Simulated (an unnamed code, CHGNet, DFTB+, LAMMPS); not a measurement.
## How well does each level of theory give the lattice parameter a of rhombohedral A7 Bi?

Reference value: 4.533 Å (measured, low temperature, zero-point motion not removed, hexagonal setting; as tabulated in Arnaud et al. (2016), arXiv:1602.08959).

Q: What do MEAM Bi.meam, GFN1-xTB as cut by DFTB+, CHGNet-r²SCAN, LDA, PBE, PBE-D4, PBEsol-D3(BJ), r²SCAN, r²SCAN+rVV10, B3LYP (VWN-RPA form), PBE0, Hartree–Fock give, and how far is each from the reference?

A: 
| level (code) | value (Å) | difference (%) |
|---|---|---|
| MEAM Bi.meam (LAMMPS) | 4.591 | +1.28 |
| GFN1-xTB as cut by DFTB+ | 4.455 | -1.72 |
| CHGNet-r²SCAN | 4.945 | +9.09 |
| LDA (unnamed code) | 4.492 | -0.90 |
| PBE (unnamed code) | 4.580 | +1.04 |
| PBE-D4 (unnamed code) | 4.531 | -0.04 |
| PBEsol-D3(BJ) (unnamed code) | 4.472 | -1.35 |
| r²SCAN (unnamed code) | 4.531 | -0.04 |
| r²SCAN+rVV10 (unnamed code) | 4.519 | -0.31 |
| B3LYP (VWN-RPA form) (unnamed code) | 4.540 | +0.15 |
| PBE0 (unnamed code) | 4.498 | -0.77 |
| Hartree–Fock (unnamed code) | 4.399 | -2.96 |

Once the reference is moved by up to 0.33 % (a margin picked here for doubts on the reference and the settings, and for temperature and zero-point motion) and values within 0.10 % count as equal, the nearest can be PBE-D4 (-0.04 %), r²SCAN (-0.04 %), B3LYP (VWN-RPA form) (+0.15 %) or r²SCAN+rVV10 (-0.31 %). Of all the levels in the table, CHGNet-r²SCAN (+9.09 %) misses by most. A close a alone doesn't make a good structure: B3LYP puts the layers much too far apart (c = 14.0 Å, against 11.6 Å in PBE-D4), and in Hartree–Fock they have come apart (c = 22.7 Å), so its a is that of nearly separate layers.

The measured value isn't corrected to a static lattice, so vibrations enter the comparison.  Density-functional levels without +SOC have no spin–orbit coupling. GFN1-xTB as cut by DFTB+: the method was fitted mainly to molecules. GFN1-xTB as cut by DFTB+: codes differ in how they cut the long-range tail of xTB's charge interaction in a crystal, so the value belongs to this code. LDA: LDA has no dispersion term either, though it tends to give short spacings of layers, chains or molecules. PBE, r²SCAN, B3LYP (VWN-RPA form), PBE0, Hartree–Fock: the cell comes from a level without a dispersion term, which matters for the spacing of layers, chains or molecules. Cutoffs and k meshes differ between the levels. The unnamed code's density-functional and Hartree–Fock values are scalar-relativistic unless marked +SOC, with PAW data made under PBE.

Empirical potentials (MEAM Bi.meam) are fitted to chosen data: where that held the value shown, agreement is built in, and what lay outside the fit can be far off. Machine-learned potentials (CHGNet-r²SCAN) are trained on DFT data: a solid inside that data is no test of them.

Differences are worked out from the printed values.

The unnamed code is a first-principles code.
